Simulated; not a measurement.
Results of PBEsol+SOC (PAW) for TlInTe2 (I4/mcm, No. 140).

Numerical settings: plane-wave cutoff 520 eV, 6×6×6 k mesh, Fermi–Dirac smearing 0.01 eV, PAW data made under PBE.

Cell (measured lattice):

```yaml
crystal:
  lattice:
    - [-4.24700, 4.24700, 3.59050]
    - [4.24700, -4.24700, 3.59050]
    - [4.24700, 4.24700, -3.59050]
  atoms:
    - { symbol: Tl, position: [0.25000, 0.25000, 0.00000] }
    - { symbol: Tl, position: [0.75000, 0.75000, 0.00000] }
    - { symbol: In, position: [0.75000, 0.25000, 0.50000] }
    - { symbol: In, position: [0.25000, 0.75000, 0.50000] }
    - { symbol: Te, position: [0.68130, 0.18130, 0.86260] }
    - { symbol: Te, position: [0.18130, 0.31870, 0.50000] }
    - { symbol: Te, position: [0.31870, 0.81870, 0.13740] }
    - { symbol: Te, position: [0.81870, 0.68130, 0.50000] }
```

Task: Predict the band gap, smallest direct gap on the k points sampled and direct gap at Γ.

Result: 
- band gap: 0.30 eV (indirect)
- smallest direct gap on the k points sampled: 0.33 eV
- direct gap at Γ: 2.22 eV

Measured, for comparison: band gap 0.75 ± 0.05 eV (temperature not stated, midpoint of the printed range, thermal gap, spread of authors; as tabulated in arXiv:0804.1639). Computed (rounded) less measured: band gap not scored (a reference that its source doubts or gives as a wide range).

Note: cell and atoms aren't relaxed at this level (largest force component 0.09 eV/Å, pressure -0.5 GPa).

It cost around 6 core-minutes (rough) of CPU time.
